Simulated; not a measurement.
Band gap of zinc-blende CdSe at several levels of theory

The reference, 1.77 eV (measured, low temperature, zero-point motion not removed, our sources range from 1.75 to 1.90; as tabulated in arXiv:1206.3780), is not set against levels without spin–orbit coupling, which matters for this solid.

| level (code) | value (eV) | cell (Å³/atom) |
|---|---|---|
| rVV10 | 0.21 | 29.87 |
| r²SCAN+rVV10 | 1.02 | 28.40 |
| PBE0 | 2.06 | 28.91 |
| Hartree–Fock | [?] | 31.26 |

Question: What belongs in the gaps?

Answer: 
- Hartree–Fock, value (eV): 7.19

Computed values are for a static lattice. Levels without +SOC have no spin–orbit coupling; where heavier elements are present it shifts gaps, mostly down, and can invert bands. Hartree–Fock: the cell is over a tenth larger than the published one, as the method leaves out electron correlation, which helps to bind the solid. Each level is taken at its own relaxed cell. Cutoffs and k meshes differ between the levels. The program's density-functional and Hartree–Fock values are scalar-relativistic unless marked +SOC, with PAW data made under PBE.
